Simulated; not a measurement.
# V, first-principles data

V:
```cif
data_V
_chemical_formula_sum 'V1'
_space_group_name_H-M_alt 'P 1'
_space_group_IT_number 1
_cell_length_a 2.57885
_cell_length_b 2.57885
_cell_length_c 2.57885
_cell_angle_alpha 109.471
_cell_angle_beta 109.471
_cell_angle_gamma 109.471
loop_
_space_group_symop_operation_xyz
  'x, y, z'
loop_
_atom_site_label
_atom_site_type_symbol
_atom_site_fract_x
_atom_site_fract_y
_atom_site_fract_z
_atom_site_occupancy
V1 V 0.00000 0.00000 0.00000 1
```

Space group Im-3m (No. 229), bcc (W type); conventional cell a = b = c = 2.978 Å, α = β = γ = 90.00°.

Method: r²SCAN+D4 (plane waves, PAW). Structure relaxed to zero pressure with the same functional. Other levels are named where they apply.

### Cell and energy

- Volume per atom: 13.20 Å³
- Density: 6.41 g/cm³

### Electronic structure

Electronic character: metallic (no gap)
Density of states at the Fermi level: 1.7 states/eV per atom (mean over ±0.08 eV)

### Magnetism

Magnetic order: non-magnetic (starting moments vanished)

### Mechanics

Bulk modulus (Birch–Murnaghan fit): 194 GPa
Pressure derivative B′: 3.7
Elastic constants (relaxed ions, GPa): C11 = 282, C12 = 153, C44 = 15.1
Mechanical stability: stable (all eigenvalues of C positive)
Hill bulk and shear moduli: 196 and 28.3 GPa
Young's modulus: 81.0 GPa
Poisson's ratio: 0.43
Debye temperature from the elastic constants: 301 K

Measured values beside these (the calculation is for a static lattice, so differences also hold thermal and zero-point effects unless the basis says static lattice):

| quantity | measured | r²SCAN+D4 | basis and source |
|---|---|---|---|
| a (Å) | 3.021 | 2.978 | static lattice; 0 K; static lattice: zero-point anharmonic expansion removed; as given in Daniel Mejia-Rodriguez, S. B. Trickey, Physical review. B. (2018), arXiv:1807.09216 |
| B₀ (GPa) | 161 | 194 | static lattice; 0 K; corrected for temperature and zero-point phonon effects; as given in H. Levämäki, M. P. J. Punkkinen, K. Kokko et al., Physical Review B (2014), arXiv:1402.3671 |
| C11 (GPa) | 232 | 282 | 0 K or low temperature; 0 K; extrapolated to 0 K; zero-point effects included; as given in Rui Wang, Xiaoxiao Ma, Linfeng Zhang et al., Physical Review Materials (2022), arXiv:2209.12322 |
| C12 (GPa) | 119 | 153 | 0 K or low temperature; 0 K; extrapolated to 0 K; zero-point effects included; as given in Rui Wang, Xiaoxiao Ma, Linfeng Zhang et al., Physical Review Materials (2022), arXiv:2209.12322 |
| C44 (GPa) | 46.0 | 15.1 | 0 K or low temperature; 0 K; extrapolated to 0 K; zero-point effects included; as given in Rui Wang, Xiaoxiao Ma, Linfeng Zhang et al., Physical Review Materials (2022), arXiv:2209.12322 |

Symmetry was held in the r²SCAN+D4 relaxation. The workflow began spin-polarised and lost its moments. The pairwise dispersion correction was not fitted to metals. As this level gives no gap, shear constants depend on the k-mesh and smearing (Fermi–Dirac, 0.1 eV here). On the denser mesh and wider smearing of the elastic run this cell carries a stress of 0.4 GPa.

Potentials: the earlier of the program's two PAW sets. The files were generated under PBE; for other functionals the program regenerates the frozen cores, and for LDA and PBEsol the local potential too.
